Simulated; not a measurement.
**SiPH₃ (singlet): correlated methods under varied settings at a displaced geometry (v2)**

Aim: run SiPH₃ (singlet) at one geometry under a spread of methods and options, and see what each costs and gives.

Computed with an electronic-structure code, Gaussian basis. Level: the settings change from run to run.

12 further runs of the same task are left out: 3 that didn't finish, 9 set aside as unsound or not needed. Runs told in other sessions of the task aren't counted.

## Step 1: The geometry

The geometry is a PBE0/def2-TZVP stationary point (not a proven minimum) with its atoms shifted at random (size 0.100 Å).

5 atoms, charge 0, spin multiplicity 1.

Atoms are counted from 1 here; the program's logs count them from 0.

Bond lengths: Si1–P2 2.054 Å, Si1–H3 1.700 Å, Si1–H4 1.447 Å, Si1–H5 1.525 Å, P2–H3 1.603 Å. Angles: P2–Si1–H3 49.5°, P2–Si1–H4 129.7°, P2–Si1–H5 122.7°, H3–Si1–H4 113.9°, H3–Si1–H5 111.3°, H4–Si1–H5 107.6°, Si1–P2–H3 53.7°, Si1–H3–P2 76.8°.

## Step 2: CCSD(T) on UHF/6-31G

Input file in.yaml:

```yaml
crystal:
  periodic: [false, false, false]
  atoms:
    - {symbol: Si, position_ang: [0.057359, -0.000901, 1.012792]}
    - {symbol: P, position_ang: [-0.100871, 0.007473, -1.034862]}
    - {symbol: H, position_ang: [1.259926, -0.024950, -0.188316]}
    - {symbol: H, position_ang: [0.172302, 1.107433, 1.935783]}
    - {symbol: H, position_ang: [0.069244, -1.287009, 1.832900]}
basis:
  gaussian: {orbitals: 6-31G}
magnetization: {spin_polarized: true, initial_magnetization: 0}
correlation: {method: ccsd_t, electrons: outside_noble_gas, diis_vectors: 4}
```

The run is started by

```bash
$ dft run in.yaml --threads 1 --pin off --events-out ev --progress --plain --max-ram 2393MiB
```

The program printed:

```text
Functional definition: HF
  name "HF"
  cite "Fock, Z. Phys. 61, 126 (1930) doi:10.1007/BF01340294"
  parent pbe
  exchange = exact_x
  correlation = 0
376 factors; integrals over basis functions are off by at most 2.6e-4 eV
mean field evaluation 1: about -17174.5554 eV, gradient 1.1e1 eV
mean field evaluation 2: about -17174.5604 eV, gradient 1.1e1 eV
mean field evaluation 4: about -17175.6784 eV, gradient 1.0e0 eV
mean field evaluation 8: about -17175.6979 eV, gradient 7.0e-3 eV
mean field evaluation 16: about -17175.6875 eV, gradient 2.7e-1 eV
mean field evaluation 32: about -17174.7403 eV, gradient 1.4e0 eV
mean field evaluation 64: about -17170.4038 eV, gradient 3.7e-4 eV
mean field evaluation 96: about -17174.5727 eV, gradient 8.3e-3 eV
mean field -17175.69792560 eV, -631.1952566596 hartree, gradient 7.1e-7 eV, S^2 0.000000; 5 other end points of the search recorded, 0 dependent functions left out
determinant -17175.69792560 eV, -631.1952566596 hartree, with singles and doubles -17179.33336332 eV, -631.3288565317 hartree
determinant -17174.57271977 eV, -631.1539061080 hartree, with singles and doubles -17177.97494650 eV, -631.2789356343 hartree
10 core orbitals not correlated: weight in the atoms' cores, before any rotation towards them, 1.000 or more for the frozen orbitals, at most 0.000 for the correlated occupied ones
reference -17175.69792560 eV, -631.1952566596 hartree; 6, 6 occupied and 16, 16 virtual orbitals, 376 factors
second order -2.93292206 eV of doubles, -0.00000000 eV of singles
cycle   1  -3.63539386 eV  change    4.4e-5 eV  update   2.5e-4
cycle   2  -3.63533639 eV  change    5.7e-5 eV  update   1.7e-4
cycle   3  -3.63532599 eV  change    1.0e-5 eV  update   8.5e-5
cycle   4  -3.63534868 eV  change   -2.3e-5 eV  update   5.4e-5
cycle   5  -3.63537936 eV  change   -3.1e-5 eV  update   2.9e-5
cycle   6  -3.63536287 eV  change    1.6e-5 eV  update   1.4e-5
cycle   7  -3.63535591 eV  change    7.0e-6 eV  update   5.0e-6
perturbative correction -0.09979140 eV, -0.0036672665 hartree
Total energy: -17179.43307292 eV, -631.3325207917 hartree
```

Run time: 0.87 s. Hardware: 1 thread of Arm Neoverse V1, shared host.

From the report: ⟨S²⟩ of the determinant 0.000 (pure singlet: 0.00); correlation -3.7351 eV; T1 0.014; largest double amplitude 0.05.

## Step 3: CCSD(T)/cc-pVDZ

Changes to in.yaml since step 2:

```diff
@@ -9,4 +9,6 @@
 basis:
-  gaussian: {orbitals: 6-31G}
-magnetization: {spin_polarized: true, initial_magnetization: 0}
-correlation: {method: ccsd_t, electrons: outside_noble_gas, diis_vectors: 4}
+  gaussian: {orbitals: cc-pVDZ}
+magnetization: {spin_polarized: false}
+hamiltonian: {xc: {name: B3LYP}}
+correlation: {method: ccsd_t, electrons: valence, diis_vectors: 2}
+scf: {lower_state_search: off}
```

Launched as before.

The program printed:

```text
Functional definition: B3LYP
  name "B3LYP"
  cite "Stephens, Devlin, Chabalowski & Frisch, J. Phys. Chem. 98, 11623 (1994) doi:10.1021/j100096a001"
  cite "Becke, Phys. Rev. A 38, 3098 (1988) doi:10.1103/PhysRevA.38.3098"
  cite "Lee, Yang & Parr, Phys. Rev. B 37, 785 (1988) doi:10.1103/PhysRevB.37.785"
  cite "Vosko, Wilk & Nusair, Can. J. Phys. 58, 1200 (1980) doi:10.1139/p80-159"
  parameter a0 = 0.2
  parameter ax = 0.72
  parameter ac = 0.81
  exchange = (1 - a0 - ax)*slater_x + ax*b88_x + a0*exact_x
  correlation = (1 - ac)*vwn_rpa_c + ac*lyp_c
these checks for a lower state are left out or cut short: stability, starts, cluster_reference, orbital_swaps, neighbouring_geometries, increment
505 factors; integrals over basis functions are off by at most 1.2e-3 eV
mean field evaluation 1: about -17213.0130 eV, gradient 1.4e1 eV
mean field evaluation 2: about -17213.0105 eV, gradient 1.4e1 eV
mean field evaluation 4: about -17213.7022 eV, gradient 3.3e0 eV
mean field evaluation 8: about -17213.7510 eV, gradient 4.5e-2 eV
mean field evaluation 16: about -17213.7510 eV, gradient 3.0e-6 eV
mean field -17213.75097037 eV, -632.5936802615 hartree, gradient 3.0e-6 eV, S^2 0.000000; 0 other end points of the search recorded, 0 dependent functions left out
10 core orbitals not correlated: weight in the atoms' cores, before any rotation towards them, 1.000 or more for the frozen orbitals, at most 0.000 for the correlated occupied ones
reference -17178.89440418 eV, -631.3127250809 hartree; 6, 6 occupied and 35, 35 virtual orbitals, 505 factors
second order -6.11360739 eV of doubles, -0.20096615 eV of singles
cycle   1  -6.81075470 eV  change   -5.0e-1 eV  update   6.9e-2
cycle   2  -7.03288657 eV  change   -2.2e-1 eV  update   2.1e-2
cycle   3  -7.07822801 eV  change   -4.5e-2 eV  update   8.1e-3
cycle   4  -7.07976185 eV  change   -1.5e-3 eV  update   2.0e-3
cycle   5  -7.07915429 eV  change    6.1e-4 eV  update   8.0e-4
cycle   6  -7.07844411 eV  change    7.1e-4 eV  update   3.0e-4
cycle   7  -7.07809054 eV  change    3.5e-4 eV  update   1.5e-4
cycle   8  -7.07799978 eV  change    9.1e-5 eV  update   7.3e-5
cycle   9  -7.07796581 eV  change    3.4e-5 eV  update   3.6e-5
cycle  10  -7.07797175 eV  change   -5.9e-6 eV  update   1.9e-5
cycle  11  -7.07797082 eV  change    9.3e-7 eV  update   1.1e-5
perturbative correction -0.26081637 eV, -0.0095848246 hartree
Total energy: -17186.23319137 eV, -631.5824205357 hartree
Checks for a lower state left out: stability, starts, cluster_reference, orbital_swaps, neighbouring_geometries, increment
```

It took 1 s on 1 thread of Arm Neoverse V1, shared host.

From the report: correlation -7.3388 eV; T1 0.012; largest double amplitude 0.04. The orbitals are Kohn-Sham ones, so correlation energy and T1 don't compare with those on Hartree-Fock orbitals.

## Step 4: NEVPT2(2,4)/cc-pVDZ

Changes to in.yaml since step 3:

```diff
@@ -10,5 +10,2 @@
   gaussian: {orbitals: cc-pVDZ}
-magnetization: {spin_polarized: false}
-hamiltonian: {xc: {name: B3LYP}}
-correlation: {method: ccsd_t, electrons: valence, diis_vectors: 2}
-scf: {lower_state_search: off}
+correlation: {method: sc_nevpt2, electrons: outside_noble_gas, active_space: {window: {electrons: 2, orbitals: 4}}}
```

Same command.

The program printed:

```text
Functional definition: HF
  name "HF"
  cite "Fock, Z. Phys. 61, 126 (1930) doi:10.1007/BF01340294"
  parent pbe
  exchange = exact_x
  correlation = 0
505 factors; integrals over basis functions are off by at most 1.2e-3 eV
mean field evaluation 1: about -17178.2670 eV, gradient 1.4e1 eV
mean field evaluation 2: about -17178.2720 eV, gradient 1.4e1 eV
mean field evaluation 4: about -17179.2341 eV, gradient 1.8e0 eV
mean field evaluation 8: about -17179.2573 eV, gradient 5.3e-4 eV
mean field -17179.25730941 eV, -631.3260616019 hartree, gradient 2.4e-6 eV, S^2 0.000000; 0 other end points of the search recorded, 0 dependent functions left out
reference -17179.25730941 eV, -631.3260616019 hartree; 16, 16 occupied and 35, 35 virtual orbitals, 505 factors
state -17179.86164517 eV, -631.3482705316 hartree
state -17179.86164517 eV, -631.3482705316 hartree; corrected -17184.93436615 eV, -631.5346895890 hartree
state -17179.85886447 eV, -631.3481683428 hartree
state -17179.85886447 eV, -631.3481683428 hartree; corrected -17184.94121284 eV, -631.5349412002 hartree
state -17179.85886447 eV, -631.3481683428 hartree; corrected -17184.94121284 eV, -631.5349412002 hartree
WARN: the results are in doubt because another end's mean lies 0.003 eV lower, and its corrected mean 0.007 eV higher
Total energy: -17184.94121284 eV, -631.5349412002 hartree
In doubt: another end's mean lies 0.003 eV lower, and its corrected mean 0.007 eV higher
```

Wall time 2.8 s (1 thread of Arm Neoverse V1, shared host).

From the report: 16 determinants; active occupations 1.96, 0.02, 0.01, 0.01. The program marks this result as in doubt; its last lines say why.

## Step 5: NEVPT2(4,3)/cc-pVDZ

Changes to in.yaml since step 4:

```diff
@@ -9,3 +9,6 @@
 basis:
-  gaussian: {orbitals: cc-pVDZ}
-correlation: {method: sc_nevpt2, electrons: outside_noble_gas, active_space: {window: {electrons: 2, orbitals: 4}}}
+  gaussian: {orbitals: cc-pVDZ, point_charges: [{charge: -0.50, position_ang: [4.128, -0.371, 0.226]}]}
+hamiltonian: {pseudopotentials: {relativity: none}}
+correlation: {method: sc_nevpt2, electrons: outside_noble_gas, active_space: {window: {electrons: 4, orbitals: 3}}}
+scf: {lower_state_search: full}
+output: {forces: true}
```

Same command.

The program printed:

```text
Functional definition: HF
  name "HF"
  cite "Fock, Z. Phys. 61, 126 (1930) doi:10.1007/BF01340294"
  parent pbe
  exchange = exact_x
  correlation = 0
505 factors; integrals over basis functions are off by at most 1.2e-3 eV
mean field evaluation 1: about -17178.3442 eV, gradient 1.5e1 eV
mean field evaluation 2: about -17178.3491 eV, gradient 1.5e1 eV
mean field evaluation 4: about -17179.3827 eV, gradient 1.8e0 eV
mean field evaluation 8: about -17179.4065 eV, gradient 5.5e-4 eV
mean field -17179.40648329 eV, -631.3315436411 hartree, gradient 2.0e-6 eV, S^2 0.000000; 0 other end points of the search recorded, 0 dependent functions left out
reference -17179.40648329 eV, -631.3315436411 hartree; 16, 16 occupied and 35, 35 virtual orbitals, 505 factors
state -17179.81051322 eV, -631.3463914672 hartree
state -17179.81051322 eV, -631.3463914672 hartree; corrected -17185.13899743 eV, -631.5422096498 hartree
the calculation of the forces begins
Total energy: -17185.13899743 eV, -631.5422096498 hartree
Atom 0 at     0.057359    -0.000901     1.012792 Å, force    -0.674627    -1.418229     0.238826 eV/Å
Atom 1 at    -0.100871     0.007473    -1.034862 Å, force    -0.030240     0.174773    -0.379699 eV/Å
Atom 2 at     1.259926    -0.024950    -0.188316 Å, force     0.505699    -0.026545    -0.381261 eV/Å
Atom 3 at     0.172302     1.107433     1.935783 Å, force     0.203930     0.734366     0.579872 eV/Å
Atom 4 at     0.069244    -1.287009     1.832900 Å, force     0.112653     0.515683    -0.097150 eV/Å
Dipole moment:     0.183638     0.020595     0.460930 e Å
```

Wall time 2.8 s (1 thread of Arm Neoverse V1, shared host).

From the report: 9 determinants; active occupations 2.00, 1.97, 0.03.

## Step 6: BCCD/def2-SVP

Input file in.yaml:

```yaml
crystal:
  periodic: [false, false, false]
  atoms:
    - {symbol: Si, position_ang: [0.057359, -0.000901, 1.012792]}
    - {symbol: P, position_ang: [-0.100871, 0.007473, -1.034862]}
    - {symbol: H, position_ang: [1.259926, -0.024950, -0.188316]}
    - {symbol: H, position_ang: [0.172302, 1.107433, 1.935783]}
    - {symbol: H, position_ang: [0.069244, -1.287009, 1.832900]}
basis:
  gaussian: {orbitals: def2-SVP, fitting: {mean_field: def2-universal-jkfit}}
magnetization: {spin_polarized: false}
hamiltonian: {xc: {name: r2SCAN}}
correlation: {method: bccd, electrons: valence}
scf: {lower_state_search: light}
output: {forces: true}
```

Same command.

The program printed:

```text
Functional definition: r2SCAN
  name "r2SCAN"
  cite "Furness, Kaplan, Ning, Perdew & Sun, J. Phys. Chem. Lett. 11, 8208 (2020) doi:10.1021/acs.jpclett.0c02405"
  cite "Furness, Kaplan, Ning, Perdew & Sun, J. Phys. Chem. Lett. 11, 9248 (2020) doi:10.1021/acs.jpclett.0c03077"
  parent r2scan
  parameter k0 = 0.174
  parameter k1 = 0.065
  parameter a1 = 4.9479
  exchange = r2scan_x(k0 = k0, k1 = k1, a1 = a1)
  correlation = r2scan_c
310 factors; integrals over basis functions are off by at most 3.7e-1 eV
mean field evaluation 1: about -17205.1989 eV, gradient 1.3e1 eV
mean field evaluation 2: about -17205.1992 eV, gradient 1.3e1 eV
mean field evaluation 4: about -17205.7931 eV, gradient 4.2e0 eV
mean field evaluation 8: about -17205.8727 eV, gradient 7.5e-2 eV
mean field evaluation 16: about -17205.8727 eV, gradient 3.4e-6 eV
mean field -17205.87269039 eV, -632.3041588123 hartree, gradient 3.4e-6 eV, S^2 0.000000; 0 other end points of the search recorded, 0 dependent functions left out
10 core orbitals not correlated: weight in the atoms' cores, before any rotation towards them, 1.000 or more for the frozen orbitals, at most 0.000 for the correlated occupied ones
reference -17173.44048809 eV, -631.1122973613 hartree; 6, 6 occupied and 35, 35 virtual orbitals, 310 factors
second order -6.07283200 eV of doubles, -0.21944760 eV of singles
cycle   1  -6.76994618 eV  change   -4.8e-1 eV  update   7.2e-2
cycle   2  -6.97896245 eV  change   -2.1e-1 eV  update   2.3e-2
cycle   3  -7.03916382 eV  change   -6.0e-2 eV  update   9.3e-3
cycle   4  -7.04099217 eV  change   -1.8e-3 eV  update   2.5e-3
cycle   5  -7.04082321 eV  change    1.7e-4 eV  update   1.1e-3
cycle   6  -7.04068871 eV  change    1.3e-4 eV  update   4.4e-4
cycle   7  -7.04079988 eV  change   -1.1e-4 eV  update   1.7e-4
cycle   8  -7.04083510 eV  change   -3.5e-5 eV  update   5.9e-5
cycle   9  -7.04082454 eV  change    1.1e-5 eV  update   2.2e-5
cycle  10  -7.04082227 eV  change    2.3e-6 eV  update   1.1e-5
cycle  11  -7.04082554 eV  change   -3.3e-6 eV  update   7.0e-6
cycle  12  -7.04082508 eV  change    4.6e-7 eV  update   4.4e-6
the calculation of the forces begins
Total energy: -17180.48131317 eV, -631.3710429105 hartree
Atom 0 at     0.057359    -0.000901     1.012792 Å, force    -0.544047    -1.365862     0.114517 eV/Å
Atom 1 at    -0.100871     0.007473    -1.034862 Å, force     0.254008     0.153115    -0.393788 eV/Å
Atom 2 at     1.259926    -0.024950    -0.188316 Å, force    -0.129028    -0.000195    -0.096380 eV/Å
Atom 3 at     0.172302     1.107433     1.935783 Å, force     0.244758     0.605176     0.512779 eV/Å
Atom 4 at     0.069244    -1.287009     1.832900 Å, force     0.174310     0.607766    -0.137129 eV/Å
Dipole moment:     0.030482     0.028463     0.439215 e Å
```

It took 5.5 s on 1 thread of Arm Neoverse V1, shared host.

From the report: correlation -7.0408 eV; largest double amplitude 0.04.

## Step 7: NEVPT2(2,6)/cc-pVDZ

Input file in.yaml:

```yaml
crystal:
  periodic: [false, false, false]
  atoms:
    - {symbol: Si, position_ang: [0.057359, -0.000901, 1.012792]}
    - {symbol: P, position_ang: [-0.100871, 0.007473, -1.034862]}
    - {symbol: H, position_ang: [1.259926, -0.024950, -0.188316]}
    - {symbol: H, position_ang: [0.172302, 1.107433, 1.935783]}
    - {symbol: H, position_ang: [0.069244, -1.287009, 1.832900]}
basis:
  gaussian: {orbitals: cc-pVDZ}
correlation: {method: sc_nevpt2, electrons: outside_noble_gas, active_space: {window: {electrons: 2, orbitals: 6}, states: [{multiplicity: 1, weights: [1, 0.5, 0.5]}, {multiplicity: 3, weights: [1]}]}}
```

Launched as before.

The program printed:

```text
Functional definition: HF
  name "HF"
  cite "Fock, Z. Phys. 61, 126 (1930) doi:10.1007/BF01340294"
  parent pbe
  exchange = exact_x
  correlation = 0
985 factors; integrals over basis functions are off by at most 1.6e-7 eV
mean field evaluation 1: about -17178.2683 eV, gradient 1.4e1 eV
mean field evaluation 2: about -17178.2721 eV, gradient 1.4e1 eV
mean field evaluation 4: about -17179.2339 eV, gradient 1.8e0 eV
mean field evaluation 8: about -17179.2574 eV, gradient 5.3e-4 eV
mean field -17179.25736087 eV, -631.3260634932 hartree, gradient 2.5e-6 eV, S^2 0.000000; 0 other end points of the search recorded, 0 dependent functions left out
reference -17179.25736087 eV, -631.3260634932 hartree; 16, 16 occupied and 35, 35 virtual orbitals, 985 factors
state -17179.52847535 eV, -631.3360267666 hartree
state -17177.36624012 eV, -631.2565660874 hartree
state -17174.88032997 eV, -631.1652105743 hartree
state -17179.52847535 eV, -631.3360267666 hartree; corrected -17185.14917591 eV, -631.5425837023 hartree
state -17177.36624012 eV, -631.2565660874 hartree; corrected -17183.26271072 eV, -631.4732573853 hartree
state -17174.88032997 eV, -631.1652105743 hartree; corrected -17180.76836633 eV, -631.3815919196 hartree
state -17177.90916821 eV, -631.2765183267 hartree
state -17177.90916821 eV, -631.2765183267 hartree; corrected -17183.64814230 eV, -631.4874217345 hartree
state -17179.46248075 eV, -631.3336015096 hartree
state -17177.41775624 eV, -631.2584592699 hartree
state -17174.88704450 eV, -631.1654573290 hartree
state -17179.46248075 eV, -631.3336015096 hartree; corrected -17185.05904215 eV, -631.5392713477 hartree
state -17177.41775624 eV, -631.2584592699 hartree; corrected -17183.19650064 eV, -631.4708242095 hartree
state -17174.88704450 eV, -631.1654573290 hartree; corrected -17180.71114600 eV, -631.3794891111 hartree
state -17177.91495268 eV, -631.2767309019 hartree
state -17177.91495268 eV, -631.2767309019 hartree; corrected -17183.59527466 eV, -631.4854788846 hartree
state -17179.52847535 eV, -631.3360267666 hartree; corrected -17185.14917591 eV, -631.5425837023 hartree
state -17177.36624012 eV, -631.2565660874 hartree; corrected -17183.26271072 eV, -631.4732573853 hartree
state -17174.88032997 eV, -631.1652105743 hartree; corrected -17180.76836633 eV, -631.3815919196 hartree
state -17177.90916821 eV, -631.2765183267 hartree; corrected -17183.64814230 eV, -631.4874217345 hartree
1 active orbitals were swapped for others, from the solution at -17177.84327759 eV, -631.2740968912 hartree to that at -17177.85364226 eV, -631.2744777858 hartree; typed "places" are swapped only where nearly empty or full, and so, without "given_window_search", are "orbital_numbers", "shells" and a window whose orbitals a file names under [Active]
Total energy: -17183.60428558 eV, -631.4858100297 hartree
```

Run time: 6 s. Hardware: 1 thread of Arm Neoverse V1, shared host.

From the report: 36 determinants; active occupations (of the averaged states) 1.32, 0.50, 0.17, 0.01, 0.00, 0.00.

## Step 8: The runs in one table

Where basis and cores are those of an earlier RCCSDT(Q)/cc-pVDZ run (-17186.3734 eV), and the records show the same count of frozen orbitals and kind of state, the miss against it is given; a blank cell means that this couldn't be shown. † marks a result that the program doubts.

| level | correlated | functions | energy (eV) | from RCCSDT(Q) (meV) | time |
| --- | --- | --- | --- | --- | --- |
| CCSD(T) on UHF/6-31G | outside noble gas | 32 | -17179.4331 |  | 0.87 s |
| CCSD(T)/cc-pVDZ (on B3LYP orbitals) | valence | 51 | -17186.2332 | 140.2 | 1 s |
| NEVPT2(2,4)/cc-pVDZ † | outside noble gas | 51 | -17184.9412 | 1432.2 | 2.8 s |
| NEVPT2(4,3)/cc-pVDZ (beside a point charge) | outside noble gas | 51 | -17185.1390 |  | 2.8 s |
| BCCD/def2-SVP (on r2SCAN orbitals) | valence | 51 | -17180.4813 |  | 5.5 s |
| NEVPT2(2,6)/cc-pVDZ (mean of several states) | outside noble gas | 51 | -17183.6043 |  | 6 s |

## Step 9: Results

| quantity | value |
| --- | --- |
| runs | 6 |
| quickest | CCSD(T) on UHF/6-31G, 0.87 s |
| slowest | NEVPT2(2,6)/cc-pVDZ (mean of several states), 6 s |

**Reading.** Total energies in different bases, with other cores or another treatment of relativity can't be set against each other. NEVPT2(2,6)/cc-pVDZ (mean of several states) took 7 times as long as CCSD(T) on UHF/6-31G; the jobs differ in more than the method. Among the correlated runs with a miss given, it spans +140 to +1432 meV. Cores frozen from Kohn-Sham orbitals shift the total energy.
